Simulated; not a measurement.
# CF+ (triplet): trial inputs and their diagnosis at distance C1–F2 = 2.246 Å

2 inputs are run for CF+ (triplet) as typed; the log has to tell whether the result can be used and what must change.

Method: the settings change from run to run; program: unnamed code, Gaussian basis.

19 further runs of the same task are left out: 17 that didn't finish, 2 set aside as unsound or not needed. Runs told in other sessions of the task aren't counted.

### Step 1. The geometry

The geometry derives from a PBE0/def2-TZVP stationary point (not a proven minimum). One bond is set to the value named and the two fragments are kept rigid.

2 atoms, charge 1, spin multiplicity 3.

Atoms are counted from 1 here; the program's logs count them from 0.

No contacts short enough for the rule that draws bonds.

### Step 2. Try 1

in.yaml

```yaml
crystal:
  periodic: [false, false, false]
  atoms:
    - {symbol: C, position_ang: [0.000000, 0.000000, 0.000000]}
    - {symbol: F, position_ang: [0.000000, 0.000000, 2.246000]}
basis:
  gaussian: {orbitals: 6-31G, fitting: {mean_field: def2-universal-jkfit}}
total_charge: 1
magnetization: {spin_polarized: false, initial_magnetization: 2}
correlation: {active_space: {window: {electrons: 4, orbitals: 4}, states: [{multiplicity: 3, weights: [1, 1, 1, 1, 1, 1, 1, 1, 1, 1, 1, 1, 1, 1, 1, 1, 1, 1, 1, 1, 1, 1, 1, 1, 1, 1, 1, 1, 1, 1]}]}}
scf: {lower_state_search: off}
```

Launch:

```sh
$ dft run in.yaml --threads 1 --pin off --events-out ev --progress --plain --max-ram 2393MiB
```

What it wrote:

```text
Functional definition: HF
  name "HF"
  cite "Fock, Z. Phys. 61, 126 (1930) doi:10.1007/BF01340294"
  parent pbe
  exchange = exact_x
  correlation = 0
these checks for a lower state are left out or cut short: stability, starts, cluster_reference, orbital_swaps, neighbouring_geometries, increment
152 factors; integrals over basis functions are off by at most 3.7e-3 eV
mean field evaluation 1: about -3695.6254 eV, gradient 7.2e1 eV
mean field evaluation 2: about -3510.9316 eV, gradient 1.9e2 eV
mean field evaluation 4: about -3717.6639 eV, gradient 5.1e0 eV
mean field evaluation 8: about -3718.0573 eV, gradient 2.4e-1 eV
mean field -3718.05750311 eV, -136.6360930493 hartree, gradient 5.4e-7 eV, S^2 2.000000; 0 other end points of the search recorded, 0 dependent functions left out
reference -3718.05750311 eV, -136.6360930493 hartree; 8, 6 occupied and 10, 12 virtual orbitals, 152 factors
Error: 30 states are sought, and the space of determinants holds 15 states of this symmetry and spin
```

Wall time 0.06 s (1 thread of Arm Neoverse V1, shared host).

What is wrong: The run stopped with an error. The list of states asked for (weights, spin or count) can't be met. Cure: mend what the message names.

### Step 3. Try 2

in.yaml

```yaml
crystal:
  periodic: [false, false, false]
  atoms:
    - {symbol: C, position_ang: [0.000000, 0.000000, 0.000000]}
    - {symbol: F, position_ang: [0.000000, 0.000000, 2.246000]}
basis:
  gaussian: {orbitals: 6-31G}
total_charge: 1
magnetization: {spin_polarized: false, initial_magnetization: 2}
correlation: {active_space: {window: {electrons: 5, orbitals: 4}}}
```

Same command.

What it wrote:

```text
Functional definition: HF
  name "HF"
  cite "Fock, Z. Phys. 61, 126 (1930) doi:10.1007/BF01340294"
  parent pbe
  exchange = exact_x
  correlation = 0
202 factors; integrals over basis functions are off by at most 2.5e-4 eV
mean field evaluation 1: about -3695.6570 eV, gradient 7.2e1 eV
mean field evaluation 2: about -3695.6671 eV, gradient 7.2e1 eV
mean field evaluation 4: about -3713.7490 eV, gradient 2.0e1 eV
mean field evaluation 8: about -3718.0549 eV, gradient 6.7e-1 eV
mean field evaluation 16: about -3718.0586 eV, gradient 6.9e-7 eV
mean field evaluation 32: about -3718.4986 eV, gradient 2.8e-6 eV
mean field evaluation 64: about -3718.4986 eV, gradient 5.1e-5 eV
mean field evaluation 96: about -3718.4723 eV, gradient 2.7e-4 eV
mean field evaluation 128: about -3718.4828 eV, gradient 9.7e-2 eV
mean field evaluation 160: about -3718.0292 eV, gradient 3.2e0 eV
mean field evaluation 192: about -3710.4200 eV, gradient 5.2e-1 eV
mean field evaluation 224: about -3718.0586 eV, gradient 3.9e-3 eV
mean field evaluation 256: about -3718.4723 eV, gradient 2.2e-6 eV
mean field -3718.49862848 eV, -136.6523041078 hartree, gradient 9.2e-6 eV, S^2 2.000000; 18 other end points of the search recorded, 0 dependent functions left out
reference -3718.49862848 eV, -136.6523041078 hartree; 8, 6 occupied and 10, 12 virtual orbitals, 202 factors
Error: 5 electrons in 4 orbitals form no window around the highest filled level of the reference
```

Run time: 0.33 s. Hardware: 1 thread of Arm Neoverse V1, shared host.

What is wrong: The run stopped with an error. The active window can't be built from these electrons and orbitals. Cure: choose counts that fit the spin, the electrons and the basis.

### Step 4. Summary

| try | level | ended | cause | time |
| --- | --- | --- | --- | --- |
| 1 | CASSCF(4,4)/6-31G | stopped by an error | the list of states asked for (weights, spin or count) can't be met | 0.06 s |
| 2 | CASSCF(5,4)/6-31G | stopped by an error | the active window can't be built from these electrons and orbitals | 0.33 s |

2 stopped by an error.
